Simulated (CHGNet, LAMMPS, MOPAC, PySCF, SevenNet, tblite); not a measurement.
## Zinc-blende InP, lattice parameter a

Reference value: 5.858 Å (measured, static lattice: zero-point anharmonic expansion removed; as tabulated in Mejia-Rodriguez and Trickey (2018), arXiv:1807.09216).

Q: What do Vashishta InP.vashishta, GFN2-xTB, MNDO semi-empirical Hartree-Fock (MOPAC), CHGNet 0.3.0, SevenNet-l3i5, Hartree–Fock, MP2 give, and how far is each from the reference?

A: 
```tsv
level (code)	value (Å)	error (%)
Vashishta InP.vashishta (LAMMPS)	5.868	+0.17
GFN2-xTB (tblite)	6.054	+3.35
MNDO semi-empirical Hartree-Fock (MOPAC)	5.545	-5.34
CHGNet 0.3.0	5.958	+1.71
SevenNet-l3i5	5.955	+1.66
Hartree–Fock (PySCF)	5.978 ± 0.02	+2.05
MP2 (PySCF)	5.966 ± 0.02	+1.84
```

Of the ranked levels Vashishta InP.vashishta (+0.17 %) comes nearest. Among them MNDO semi-empirical Hartree-Fock (MOPAC) (-5.34 %) misses by most. Of the ranked levels only Vashishta InP.vashishta lands within 0.3 %.

A ± on a computed value is a rough bar: the spread of its extrapolation, a floor set from checks against published values, or a statistical error. GFN2-xTB, MNDO semi-empirical Hartree-Fock (MOPAC): the method was fitted mainly to molecules. GFN2-xTB: the gap of the solid is closed in this run. GFN2-xTB, MNDO semi-empirical Hartree-Fock (MOPAC): the run uses a supercell at the zone centre in place of a k mesh. MP2: the In 4d shell is left out of the correlation, which can shift the lattice parameter and isn't covered by the ±, so the miss is not that of MP2 alone.

Empirical potentials (Vashishta InP.vashishta) are fitted to chosen data: where that held the value shown, agreement is built in, and what lay outside the fit can be far off. Machine-learned potentials (CHGNet 0.3.0, SevenNet-l3i5) are trained on DFT data: a solid inside that data is no test of them.

Differences are worked out from the printed values.
